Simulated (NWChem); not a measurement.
# HF (hydrogen fluoride): SVWN5/cc-pVTZ

Aim: the vertical singlet–triplet gap of HF (hydrogen fluoride) at SVWN5/cc-pVTZ, from 2 runs. 

The calculation is run with NWChem 7.3.0.

1 further run of the same task is left out (set aside as unsound or not needed).

**What was measured.**

From NIST CCCBDB, for the gas: dipole moment 1.82 D.

How close the calculation comes is told below.

## (1) The molecule

HF: 2 atoms, total charge 0, spin state singlet. SMILES: `F`. The coordinates come from a PBE0-D4/def2-TZVP relaxation.

Bond lengths: F1–H2 0.920 Å.

## (2) Energy and gradient at SVWN5/cc-pVTZ

The input, run.nw:

```
start run
title "FH SVWN5"
memory total 2200 mb
geometry noautosym nocenter noautoz
  F    -0.390000    0.144600   -0.196400
  H     0.390000   -0.144600    0.196400
end
basis spherical bse
  * library cc-pVTZ
end
dft
  xc slater vwn_5
  grid xfine
  convergence energy 1e-08
  maxiter 100
  mulliken
  noprint "final vectors analysis"
end
task dft gradient
```

On the command line:

```sh
$ nwchem run.nw > run.out
```

Output:

```text
[...]
          Wavefunction type:  closed shell.
          No. of atoms     :     2
          No. of electrons :    10
[...]
          Charge           :     0
          Spin multiplicity:     1
[...]
          AO basis - number of functions:    44
[...]
              XC Information
              --------------
                        Slater Exchange Functional  1.000 local
                      VWN V Correlation Functional  1.000 local
[...]
 d= 0,ls=0.0,diis     1    -99.7924210303 -1.05D+02  1.20D-02  8.85D-01     0.3
[...]
 d= 0,ls=0.0,diis     8    -99.8339662367  2.33D-10  4.03D-07  5.96D-09     1.3
         Total DFT energy =      -99.833966236696
      One electron energy =     -150.470019323535
           Coulomb energy =       55.618633726007
    Exchange-Corr. energy =      -10.159533325199
 Nuclear repulsion energy =        5.176952686031
[...]
      Total Density - Mulliken Population Analysis
     ---------------------------------------------
    Atom       Charge   Shell Charges
 -----------   ------   -------------------------------------------------------
    1 F    9     9.30   1.92  0.29  1.03  0.65  1.61  2.30  1.50  0.00  0.01  0.00
    2 H    1     0.70   0.24  0.29  0.03  0.02  0.09  0.01
[...]
  wavefunction    = closed shell
                         DFT ENERGY GRADIENTS
    atom               coordinates                        gradient
                 x          y          z           x          y          z
   1 F      -0.736993   0.273254  -0.371142    0.011107  -0.004118   0.005593
   2 H       0.736993  -0.273254   0.371142   -0.011107   0.004118  -0.005593
[...]
```

Wall time 2.4 s (1 thread of Intel Xeon Platinum 8375C at 2.90GHz (Ice Lake), shared host); peak memory 0.12 GiB.

## (3) The triplet: a single-point energy at USVWN5/cc-pVTZ

The input, run.nw:

```
start run
memory stack 880 mb heap 220 mb global 1100 mb
geometry units atomic noautosym nocenter noautoz
F  -0.73699319  0.27325440 -0.37114221
H   0.73699319 -0.27325440  0.37114221
end
basis "ao basis" spherical bse
* library cc-pVTZ
end
dft
xc slater vwn_5
mult 3
grid xfine
convergence energy 1e-08
maxiter 100
mulliken
end
task dft energy
```

On the command line:

```sh
$ nwchem run.nw > run.out
```

Output:

```text
[...]
          Wavefunction type:  spin polarized.
          No. of atoms     :     2
          No. of electrons :    10
[...]
          Charge           :     0
          Spin multiplicity:     3
[...]
          AO basis - number of functions:    44
[...]
              XC Information
              --------------
                        Slater Exchange Functional  1.000 local
                      VWN V Correlation Functional  1.000 local
[...]
 d= 0,ls=0.0,diis     1    -99.3977583924 -1.05D+02  1.90D-02  3.35D-01     0.3
[...]
 d= 0,ls=0.5,diis    14    -99.4424988559 -5.80D-09  3.35D-06  3.00D-09     3.0
[...]
         Total DFT energy =      -99.442498858031
      One electron energy =     -147.936682297882
           Coulomb energy =       53.302475276909
    Exchange-Corr. energy =       -9.985244141114
 Nuclear repulsion energy =        5.176952304056
[...]
      Total Density - Mulliken Population Analysis
     ---------------------------------------------
    Atom       Charge   Shell Charges
 -----------   ------   -------------------------------------------------------
    1 F    9     8.45   1.92  0.31  1.11  0.49  1.54  2.14  0.94  0.00  0.00  0.00
    2 H    1     1.55   0.23  0.38  0.87  0.03  0.02  0.01
[...]
      <S2> =      2.0008 (Exact =     2.0000)
[...]
```

Wall time 3.9 s (1 thread of Intel Xeon Platinum 8375C at 2.90GHz (Ice Lake), shared host); peak memory 0.11 GiB.

## (4) Outcome

At SVWN5/cc-pVTZ:

| quantity | value |
| --- | --- |
| singlet: total energy | -99.83397 Eh |
| singlet: dipole moment | 1.83 D |
| singlet: largest force on an atom | 0.674 eV/Å |
| triplet: total energy | -99.44250 Eh |
| triplet: dipole moment | 2.33 D |
| triplet: HOMO energy (highest over α and β) | -2.00 eV |
| triplet: ⟨S²⟩ | 2.001 |
| vertical energy of the triplet above the singlet | 10.652 eV |

At this shape the triplet lies 10.65 eV (246 kcal/mol) above the singlet. The largest force (singlet) is 0.67 eV/Å: the shape isn't a stationary point for this species at this level. At SVWN5/cc-pVTZ: The measured dipole moment is 1.82 D (NIST CCCBDB); the computed value is 0.01 D (0.6 %) too high.
